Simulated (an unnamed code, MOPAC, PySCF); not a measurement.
Species: C₄H₈O (charge 0, singlet). SMILES: CC(C=O)C
Geometry: optimised at B3LYP-D3(BJ)/def2-TZVP (unnamed code).

PM7 beside other levels, property by property. Terms: no spin-orbit coupling; valence correlation only; no dispersion term unless named; PM7 with its own dispersion and hydrogen-bond terms; UHF or UKS for open shells; non-relativistic. CBS(X,Y): correlation extrapolated as X^-3; Hartree-Fock from the larger set. [CCSD(T)-MP2]/basis is that difference in the basis named. Ab initio and DFT rows: single points at B3LYP-D3(BJ) geometries (unnamed code), with unscaled harmonic terms from B3LYP/6-31G* (unnamed code) at its own minima, enthalpies of formation by atomisation with measured atoms. Semi-empirical rows: MOPAC heats of formation at their own minima for 298 K, the proton's as measured.

Measured values: CRC Handbook, as tabulated in the package chemicals; CRC Handbook, as tabulated in the package chemicals; G2/97 table in ASE (Curtiss et al.); they hold spin-orbit and core effects, anharmonicity and other conformers. Coupled cluster (unnamed code) is a level with limits of its own, used here on species with T1 under 0.025 (0.045 for open shells) and stable references: RI-MP2/CBS(cc-pVTZ,cc-pVQZ)+[CCSD(T)-MP2]/cc-pVTZ.

```
property                                                                               PM7 (MOPAC)  BP86/def2-SVP (PySCF)  B3LYP-D3(BJ)/def2-TZVPD (unnamed code + dftd3)  wB97X-V/def2-TZVPD (unnamed code)        to compare with
-------------------------------------------------------------------------------------  -----------  ---------------------  ----------------------------------------  ---------------------------  ---------------------
proton affinity at O (heteroatom site), enthalpy at 298 K, to CC(C)C=[OH+] (kcal/mol)        185.0                  191.9                                     191.4                        191.1  189.4 coupled cluster
enthalpy of formation at 298 K (kcal/mol)                                                    -51.1                  -93.1                                     -50.1                        -49.4         -51.6 measured
C-C bond dissociation enthalpy at 298 K, to C[CH]C + [CH]=O (CHO) (kcal/mol)                  52.6                   76.9                                      76.0                         81.1          83.1 measured
```

As the rows show:
- proton affinity at O (heteroatom site), enthalpy at 298 K, to CC(C)C=[OH+]: PM7 lies 4.4 kcal/mol below coupled cluster.
- enthalpy of formation at 298 K: PM7 lies 0.5 kcal/mol above the measured value.
- C-C bond dissociation enthalpy at 298 K, to C[CH]C + [CH]=O (CHO): PM7 lies 30.5 kcal/mol below the measured value.

The properties are those with a value to compare with, at most eight drawn at random. No case is left out for the size of its miss. Left out are saddle points of the reference geometry, anions that the best level run finds unbound, excited spin states, species near biochemistry, 298 K rows of species without real B3LYP wavenumbers, cases with under five habitual levels, runs that failed or that the program found above a lower state of the same kind, table entries that another table contradicts, and a share of species set aside by lot.
